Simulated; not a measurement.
# CHSi (quartet): one geometry, many settings at distance C2–H3 = 1.175 Å, part 2 of 2

Gaussian basis; the settings change from run to run.

### 9 BCCD on ROHF/6-31G

in.yaml reads:

```yaml
crystal:
  periodic: [false, false, false]
  atoms:
    - {symbol: Si, position_ang: [0.000000, 0.031252, 0.618676]}
    - {symbol: C, position_ang: [0.000000, -0.128324, -1.267111]}
    - {symbol: H, position_ang: [0.000000, 0.658298, -2.139952]}
basis:
  gaussian: {orbitals: 6-31G}
magnetization: {spin_polarized: false, initial_magnetization: 3}
correlation: {method: bccd, electrons: outside_noble_gas}
accuracy: high
```

The run is started by

```console
$ dft run in.yaml --threads 1 --pin off --events-out ev --progress --plain --max-ram 2393MiB
```

Standard output:

```text
Functional definition: HF
  name "HF"
  cite "Fock, Z. Phys. 61, 126 (1930) doi:10.1007/BF01340294"
  parent pbe
  exchange = exact_x
  correlation = 0
529 factors; integrals over basis functions are off by at most 3.8e-9 eV
mean field evaluation 1: about -8901.3403 eV, gradient 8.0e0 eV
mean field evaluation 2: about -8901.3420 eV, gradient 8.0e0 eV
mean field evaluation 4: about -8902.4699 eV, gradient 1.9e0 eV
mean field evaluation 8: about -8902.5467 eV, gradient 1.2e-1 eV
mean field evaluation 16: about -8902.2426 eV, gradient 3.3e0 eV
mean field evaluation 32: about -8896.2548 eV, gradient 1.5e1 eV
mean field evaluation 64: about -8900.0822 eV, gradient 1.2e0 eV
mean field evaluation 96: about -8902.1504 eV, gradient 6.4e-2 eV
mean field evaluation 128: about -8902.1505 eV, gradient 1.2e-2 eV
mean field evaluation 160: about -8902.0800 eV, gradient 1.3e0 eV
mean field evaluation 192: about -8898.9846 eV, gradient 1.7e0 eV
mean field evaluation 224: about -8902.5470 eV, gradient 4.4e-3 eV
mean field evaluation 256: about -8900.3503 eV, gradient 3.3e0 eV
mean field evaluation 288: about -8898.7750 eV, gradient 1.5e0 eV
mean field evaluation 320: about -8897.6632 eV, gradient 1.7e0 eV
mean field evaluation 352: about -8898.0707 eV, gradient 8.5e-1 eV
mean field evaluation 384: about -8898.9086 eV, gradient 1.7e-1 eV
mean field -8902.54702639 eV, -327.1625688565 hartree, gradient 4.7e-8 eV, S^2 3.750000; 10 other end points of the search recorded, 0 dependent functions left out
mean field evaluation 416: about -8901.5687 eV, gradient 7.1e0 eV
mean field evaluation 448: about -8902.3971 eV, gradient 1.7e-4 eV
determinant -8902.54702639 eV, -327.1625688565 hartree, with singles and doubles -8905.43885351 eV, -327.2688415433 hartree
determinant -8902.15053667 eV, -327.1479981283 hartree, with singles and doubles -8905.09983155 eV, -327.2563827159 hartree
determinant -8899.93477866 eV, -327.0665705231 hartree, with singles and doubles -8904.05666147 eV, -327.2180469228 hartree
determinant -8902.54702639 eV, -327.1625688565 hartree, with singles and doubles -8905.44049264 eV, -327.2689017801 hartree
determinant -8902.15053667 eV, -327.1479981283 hartree, with singles and doubles -8905.11839086 eV, -327.2570647580 hartree
6 core orbitals not correlated: weight in the atoms' cores, before any rotation towards them, 1.000 or more for the frozen orbitals, at most 0.000 for the correlated occupied ones
reference -8902.54702639 eV, -327.1625688565 hartree; 6, 3 occupied and 12, 15 virtual orbitals, 529 factors
second order -2.14484363 eV of doubles, -0.04866397 eV of singles
cycle   1  -2.88982534 eV  change    3.6e-3 eV  update   6.2e-3
cycle   2  -2.88803926 eV  change    1.8e-3 eV  update   2.2e-3
cycle   3  -2.88622571 eV  change    1.8e-3 eV  update   1.3e-3
cycle   4  -2.88601441 eV  change    2.1e-4 eV  update   5.0e-4
cycle   5  -2.88603974 eV  change   -2.5e-5 eV  update   2.2e-4
cycle   6  -2.88598779 eV  change    5.2e-5 eV  update   1.1e-4
cycle   7  -2.88598191 eV  change    5.9e-6 eV  update   5.6e-5
cycle   8  -2.88598574 eV  change   -3.8e-6 eV  update   3.2e-5
cycle   9  -2.88599373 eV  change   -8.0e-6 eV  update   1.7e-5
cycle  10  -2.88599714 eV  change   -3.4e-6 eV  update   6.6e-6
cycle  11  -2.88599793 eV  change   -7.9e-7 eV  update   2.7e-6
cycle  12  -2.88599831 eV  change   -3.8e-7 eV  update   1.3e-6
cycle  13  -2.88599822 eV  change    9.5e-8 eV  update   5.8e-7
cycle  14  -2.88599834 eV  change   -1.2e-7 eV  update   2.3e-7
cycle  15  -2.88599833 eV  change    8.9e-9 eV  update   1.0e-7
cycle  16  -2.88599831 eV  change    2.2e-8 eV  update   4.2e-8
cycle  17  -2.88599831 eV  change   -6.5e-9 eV  update   2.7e-8
cycle  18  -2.88599811 eV  change    2.0e-7 eV  update   7.6e-8
cycle  19  -2.88599808 eV  change    2.4e-8 eV  update   3.2e-8
cycle  20  -2.88599808 eV  change    5.6e-9 eV  update   1.4e-8
cycle  21  -2.88599808 eV  change   -2.7e-9 eV  update   5.8e-9
cycle  22  -2.88599808 eV  change   -1.7e-9 eV  update   2.5e-9
cycle  23  -2.88599808 eV  change  -5.3e-10 eV  update   1.1e-9
cycle  24  -2.88599808 eV  change  -2.7e-11 eV  update  4.4e-10
Total energy: -8905.43302447 eV, -327.2686273299 hartree
```

Wall time 1.1 s (1 thread of Arm Neoverse V2, shared host).

From the report: correlation -2.8860 eV; largest double amplitude 0.07.

### 10 NEVPT2(5,6)/6-31G

in.yaml, as its differences from that of step 9:

```diff
@@ -9,3 +9,3 @@
 magnetization: {spin_polarized: false, initial_magnetization: 3}
-correlation: {method: bccd, electrons: outside_noble_gas}
-accuracy: high
+correlation: {method: sc_nevpt2, electrons: outside_noble_gas, active_space: {window: {electrons: 5, orbitals: 6}}}
+output: {forces: true}
```

Same command.

Standard output:

```text
Functional definition: HF
  name "HF"
  cite "Fock, Z. Phys. 61, 126 (1930) doi:10.1007/BF01340294"
  parent pbe
  exchange = exact_x
  correlation = 0
299 factors; integrals over basis functions are off by at most 2.8e-4 eV
mean field evaluation 1: about -8901.3406 eV, gradient 8.0e0 eV
mean field evaluation 2: about -8901.3420 eV, gradient 8.0e0 eV
mean field evaluation 4: about -8902.4698 eV, gradient 1.9e0 eV
mean field evaluation 8: about -8902.5467 eV, gradient 1.2e-1 eV
mean field evaluation 16: about -8899.9348 eV, gradient 4.8e-3 eV
mean field evaluation 32: about -8902.1298 eV, gradient 1.7e0 eV
mean field evaluation 64: about -8899.9347 eV, gradient 4.5e-6 eV
mean field -8902.54696158 eV, -327.1625664751 hartree, gradient 3.0e-6 eV, S^2 3.750000; 10 other end points of the search recorded, 0 dependent functions left out
reference -8902.54696158 eV, -327.1625664751 hartree; 12, 9 occupied and 12, 15 virtual orbitals, 299 factors
state -8903.22634092 eV, -327.1875332054 hartree
state -8903.22634092 eV, -327.1875332054 hartree; corrected -8904.81082874 eV, -327.2457620585 hartree
state -8903.07851652 eV, -327.1821007586 hartree
state -8903.07851652 eV, -327.1821007586 hartree; corrected -8904.99023807 eV, -327.2523552301 hartree
state -8903.07851652 eV, -327.1821007586 hartree; corrected -8904.99023807 eV, -327.2523552301 hartree
the orbitals are reached from a further start. From the first start the search ends at -8903.22633007 eV, -327.1875328065 hartree
the calculation of the forces begins
WARN: the results are in doubt because another end's mean lies 0.148 eV lower, and its corrected mean 0.179 eV higher
Total energy: -8904.99023807 eV, -327.2523552301 hartree
Atom 0 at     0.000000     0.031252     0.618676 Å, force    -0.000000     0.200997     1.571070 eV/Å
Atom 1 at     0.000000    -0.128324    -1.267111 Å, force     0.000000     1.148624    -3.231765 eV/Å
Atom 2 at     0.000000     0.658298    -2.139952 Å, force    -0.000000    -1.349621     1.660694 eV/Å
Dipole moment:     0.000000     0.044298    -0.259263 e Å
In doubt: another end's mean lies 0.148 eV lower, and its corrected mean 0.179 eV higher
```

Wall time 1.2 s (1 thread of Arm Neoverse V2, shared host).

From the report: 46 determinants; active occupations 1.94, 1.00, 1.00, 0.99, 0.04, 0.02. Mind the lines of doubt at the end of the log.

### 11 The runs in one table

Where basis and cores are those of an earlier FCI/6-31G run (-8905.5264 eV), and the state is the same kind, the miss against it is given. † marks a result that the program doubts.

| level | correlated | functions | energy (eV) | from FCI (meV) | time |
| --- | --- | --- | --- | --- | --- |
| NEVPT2(5,6)/6-31G (excited root 2 of an average) | valence | 24 | -8903.7593 |  | 0.96 s |
| CASSCF(7,5)/cc-pVDZ |  | 37 | -8903.8251 |  | 0.63 s |
| HF/6-31G (beside a point charge) |  | 24 | -8903.0097 |  | 0.18 s |
| BCCD(T) on ROHF/6-31G | all | 24 | -8905.6281 |  | 1.6 s |
| CCSDT on UHF/6-31G* | outside noble gas | 36 | -8908.1245 |  | 3.1 s |
| BCCD(T)/6-31G (on PBE orbitals) | all | 24 | -8905.6282 |  | 2.1 s |
| CASCI(5,4)/6-31G |  | 24 | -8902.5463 | 2980.1 | 0.24 s |
| BCCD on ROHF/6-31G | outside noble gas | 24 | -8905.4330 | 93.4 | 1.1 s |
| NEVPT2(5,6)/6-31G † | outside noble gas | 24 | -8904.9902 | 536.2 | 1.2 s |

### 12 Outcome

What follows sums up all 2 parts.

| quantity | value |
| --- | --- |
| runs | 9 |
| quickest | HF/6-31G (beside a point charge), 0.18 s |
| slowest | CCSDT on UHF/6-31G*, 3.1 s |

**Reading.** Total energies in different bases, with other cores or another treatment of relativity can't be set against each other. CCSDT on UHF/6-31G* took 17 times as long as HF/6-31G (beside a point charge); the jobs differ in more than the method. Among the correlated runs with a miss given, it spans +93 to +536 meV. Hartree-Fock, CASSCF and CASCI lack dynamic correlation by design.
